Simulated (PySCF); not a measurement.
# [CF3]− (SMILES F[C-](F)F): PBE0/STO-3G

What is the vertical singlet–triplet gap of [CF3]− at PBE0/STO-3G? The job is set up through a Python script.

The calculation is run with PySCF 2.14.0.

19 further runs of the same task are left out: 7 that didn't finish, 12 set aside as unsound or not needed.

**1. The structure to begin with**

[CF3]−: 4 atoms, total charge -1, spin state singlet. SMILES: `F[C-](F)F`. The coordinates come from a PBE0-D4/def2-TZVPD relaxation.

Bond lengths: F1–C2 1.420 Å, C2–F3 1.420 Å, C2–F4 1.420 Å. Angles: F1–C2–F3 100.0°, F1–C2–F4 100.0°, F3–C2–F4 100.0°.

**2. A single-point energy at PBE0/STO-3G**

File calc.py:

```python
from pyscf import gto, dft

mol = gto.M(
    atom='''
F     -2.309434     0.073321     0.627200
C     -0.126045    -0.189917    -0.909903
F      1.266494    -1.954733     0.555013
F      1.169174     2.071329    -0.272499
''',
    basis='sto-3g',
    verbose=3,
    charge=-1,
    unit='bohr',
    max_memory=1860,
)

ks = dft.RKS(mol)
ks.xc = 'pbe0'
ks.conv_tol = 1e-10
ks.grids.level = 5
ks.kernel()
if not ks.converged:
    ks = ks.newton().run(ks.mo_coeff, ks.mo_occ)

etot = ks.e_tot
print(f'total energy: {etot:.8f} hartree')
```

Launch:

```console
$ OMP_NUM_THREADS=1 python calc.py
```

Output:

```text
converged SCF energy = -332.329201497261
total energy: -332.32920150 hartree
```

Run time: 3 s. Hardware: 1 thread of Intel Xeon Platinum 8488C (Sapphire Rapids), shared host; peak memory 0.2 GiB.

**3. The triplet at the same level**

File geometry.xyz:

```xyz
4

F     -1.222100     0.038800     0.331900
C     -0.066700    -0.100500    -0.481500
F      0.670200    -1.034400     0.293700
F      0.618700     1.096100    -0.144200
```

File calc.py:

```python
from pyscf import gto, dft

mol = gto.M(
    atom='geometry.xyz',
    verbose=4,
    max_memory=1860,
    basis='sto-3g',
    spin=2,
    charge=-1,
)

myscf = dft.UKS(mol)
myscf.xc = 'pbe0'
myscf.grids.level = 5
myscf.conv_tol = 1e-10
myscf.kernel()
if not myscf.converged:
    myscf = myscf.newton().run(myscf.mo_coeff, myscf.mo_occ)

energy = myscf.e_tot
print(f'total energy: {energy:.8f} hartree')
```

Launch:

```console
$ OMP_NUM_THREADS=1 python calc.py
```

Output:

```text
PySCF version 2.14.0

[INPUT] num. atoms = 4
[INPUT] num. electrons = 34
[INPUT] charge = -1
[INPUT] spin (= nelec alpha-beta = 2S) = 2
[INPUT] symmetry False subgroup None
[INPUT] Mole.unit = angstrom
[INPUT] Symbol           X                Y                Z      unit          X                Y                Z       unit  Magmom
[INPUT]  1 F     -1.222100000000   0.038800000000   0.331900000000 AA   -2.309434296831   0.073321373633   0.627200100743 Bohr   0.0
[INPUT]  2 C     -0.066700000000  -0.100500000000  -0.481500000000 AA   -0.126044732508  -0.189917475519  -0.909903128978 Bohr   0.0
[INPUT]  3 F      0.670200000000  -1.034400000000   0.293700000000 AA    1.266494448684  -1.954732703250   0.555012562785 Bohr   0.0
[INPUT]  4 F      0.618700000000   1.096100000000  -0.144200000000 AA    1.169173553268   2.071328805136  -0.272498507162 Bohr   0.0

nuclear repulsion = 119.483227654824
number of shells = 12
number of NR pGTOs = 60
number of NR cGTOs = 20
basis = sto-3g
ecp = {}

******** <class 'pyscf.dft.uks.UKS'> ********
method = UKS
initial guess = minao
damping factor = 0
level_shift factor = 0
DIIS = <class 'pyscf.scf.diis.CDIIS'>
diis_start_cycle = 1
diis_space = 8
diis_damp = 0
SCF conv_tol = 1e-10
SCF conv_tol_grad = None
SCF max_cycles = 50
direct_scf = True
direct_scf_tol = 1e-13
number electrons alpha = 18  beta = 16
XC library pyscf.dft.libxc version 7.0.0
    S. Lehtola, C. Steigemann, M. J.T. Oliveira, and M. A.L. Marques.,  SoftwareX 7, 1–5 (2018)
XC functionals = pbe0
radial grids:
    Treutler-Ahlrichs [JCP 102, 346 (1995); DOI:10.1063/1.469408] (M4) radial grids

becke partition: Becke, JCP 88, 2547 (1988); DOI:10.1063/1.454033
pruning grids: <function nwchem_prune>
grids dens level: 5
symmetrized grids: False
atomic radii adjust function: <function treutler_atomic_radii_adjust>
small_rho_cutoff = 0
Set gradient conv threshold to 1e-05
tot grids = 174616
init E= -332.624524134027

[... the frontier-level lines of each cycle are left out ...]



cycle= 1 E= -331.963146046919  delta_E= 0.661  |g|= 0.306  |ddm|= 2.28


cycle= 2 E= -331.958860583155  delta_E= 0.00429  |g|= 0.334  |ddm|= 0.831


cycle= 3 E= -332.035634733502  delta_E= -0.0768  |g|= 0.0098  |ddm|= 0.429


cycle= 4 E= -332.035725513305  delta_E= -9.08e-05  |g|= 0.00707  |ddm|= 0.0341


cycle= 5 E= -332.035769781991  delta_E= -4.43e-05  |g|= 0.00192  |ddm|= 0.0185


cycle= 6 E= -332.035773924932  delta_E= -4.14e-06  |g|= 0.000894  |ddm|= 0.00596


cycle= 7 E= -332.035774805024  delta_E= -8.8e-07  |g|= 0.000169  |ddm|= 0.00251


cycle= 8 E= -332.035774878417  delta_E= -7.34e-08  |g|= 5.47e-05  |ddm|= 0.00106


cycle= 9 E= -332.035774910097  delta_E= -3.17e-08  |g|= 5.13e-05  |ddm|= 0.000949


cycle= 10 E= -332.035774939987  delta_E= -2.99e-08  |g|= 5.1e-05  |ddm|= 0.00091


cycle= 11 E= -332.035774857877  delta_E= 8.21e-08  |g|= 5.08e-05  |ddm|= 0.00252


cycle= 12 E= -332.035773702422  delta_E= 1.16e-06  |g|= 5.23e-05  |ddm|= 0.0409


cycle= 13 E= -332.035773014166  delta_E= 6.88e-07  |g|= 6.3e-05  |ddm|= 0.0332


cycle= 14 E= -332.035773038378  delta_E= -2.42e-08  |g|= 5.32e-05  |ddm|= 0.00131


cycle= 15 E= -332.035772263138  delta_E= 7.75e-07  |g|= 0.000199  |ddm|= 0.0785


cycle= 16 E= -332.035772275662  delta_E= -1.25e-08  |g|= 0.00016  |ddm|= 0.00788


cycle= 17 E= -332.03577230268  delta_E= -2.7e-08  |g|= 1.22e-05  |ddm|= 0.00438


cycle= 18 E= -332.035772302432  delta_E= 2.49e-10  |g|= 1.38e-05  |ddm|= 0.00292


cycle= 19 E= -332.035772302457  delta_E= -2.51e-11  |g|= 6.68e-06  |ddm|= 0.00123


Extra cycle  E= -332.035772302479  delta_E= -2.27e-11  |g|= 5.29e-06  |ddm|= 2.12e-05
converged SCF energy = -332.035772302479  <S^2> = 2.0028671  2S+1 = 3.0019108
total energy: -332.03577230 hartree
```

Wall time 8.1 s (1 thread of Intel Xeon Platinum 8488C (Sapphire Rapids), shared host); peak memory 0.21 GiB.

**4. Summary of results**

Level: PBE0/STO-3G.

```
                                                      quantity          value
                                         singlet: total energy  -332.32920 Eh
                                          singlet: HOMO energy        7.91 eV
                                          singlet: LUMO energy       19.66 eV
singlet: HOMO–LUMO gap (to an unbound level, set by the basis)       11.75 eV
                                         triplet: total energy  -332.03577 Eh
                   triplet: HOMO energy (highest over α and β)       16.17 eV
                                                 triplet: ⟨S²⟩          2.003
              vertical energy of the triplet above the singlet       7.985 eV
```

What this shows: At this shape the triplet lies 7.98 eV (184 kcal/mol) above the singlet. For an anion a state so high probably lies above electron detachment. In a minimal basis such a difference can be off by several eV, whatever the method. Mulliken charges (singlet) run from -0.28 on F1 to -0.17 on C2. The HOMO (singlet) lies at positive energy, 7.91 eV; only total energies tell whether the electron is bound. The HOMO (triplet) lies at positive energy, 16.17 eV; only total energies tell whether the electron is bound.
